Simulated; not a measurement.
Rock-salt RbF, treated with LDA (PAW).

Numerical settings: plane-wave cutoff 520 eV, 10×10×10 k mesh, Fermi–Dirac smearing 0.01 eV, scalar-relativistic PAW data made under PBE.

Response to compression and expansion:

```json
[
 {"V (Å³/atom)": "19.165", "P (GPa)": "2.78", "direct gap at Γ (eV)": "6.258", "smallest gap on the k mesh (eV)": "5.913"},
 {"V (Å³/atom)": "19.573", "P (GPa)": "1.74", "direct gap at Γ (eV)": "6.138", "smallest gap on the k mesh (eV)": "5.832"},
 {"V (Å³/atom)": "19.980", "P (GPa)": "0.81", "direct gap at Γ (eV)": "6.025", "smallest gap on the k mesh (eV)": "5.754"},
 {"V (Å³/atom)": "20.388", "P (GPa)": "0.00", "direct gap at Γ (eV)": "5.916", "smallest gap on the k mesh (eV)": "5.678"},
 {"V (Å³/atom)": "20.796", "P (GPa)": "-0.72", "direct gap at Γ (eV)": "5.812", "smallest gap on the k mesh (eV)": "5.605"},
 {"V (Å³/atom)": "21.204", "P (GPa)": "-1.36", "direct gap at Γ (eV)": "5.713", "smallest gap on the k mesh (eV)": "5.533"},
 {"V (Å³/atom)": "21.611", "P (GPa)": "-1.92", "direct gap at Γ (eV)": "5.618", "smallest gap on the k mesh (eV)": "5.464"}
]
```

The fundamental gap (5.68 eV at the equilibrium volume, with added k points) lies elsewhere than Γ–Γ.

Measured, for comparison: band gap 10.3 eV (temperature not stated, no zero-point or thermal correction; as tabulated in Aguado et al. (1998), arXiv:cond-mat/9809176).

Spin–orbit coupling is not included.

The program is an electronic-structure code.
